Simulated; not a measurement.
With the unnamed program at the PBE level (PAW), KBr in the rock salt structure (Fm-3m) relaxes to a = 6.706 Å. K has 6 nearest neighbours from 3.35 Å (octahedral); Br has 6 nearest neighbours from 3.35 Å (octahedral). Its formation energy from the elements is -1.77 eV/atom, with no fitted shifts.

The Kohn–Sham gap is 4.31 eV (direct). The valence maximum lies at Γ and the conduction minimum at Γ. Electrons at the band edge weigh 0.39 mₑ (isotropic).

An equation-of-state fit gives a bulk modulus of 13.5 GPa.

Measured, for comparison: gap (eV) 7.40 [temperature not stated; as given in arXiv:cond-mat/9809176] against 4.31 (no spin–orbit coupling); a (Å) 6.541 [0 K or low temperature; as given in Klaus Doll, Hermann Stoll, Physical review. B, Condensed matter (1998), arXiv:cond-mat/9801031] against 6.706; B₀ (GPa) 17.9 [0 K or low temperature; 0 K; as given in Klaus Doll, Hermann Stoll, Physical review. B, Condensed matter (1998), arXiv:cond-mat/9801031] against 13.5. The calculation is for a static lattice.

The cell was relaxed with PBE under the symmetry of its start. The references are the lowest solids computed at this level, not always the standard phases. Spin–orbit coupling is left out wherever it is not named.

Potentials: the later of the program's two PAW sets.
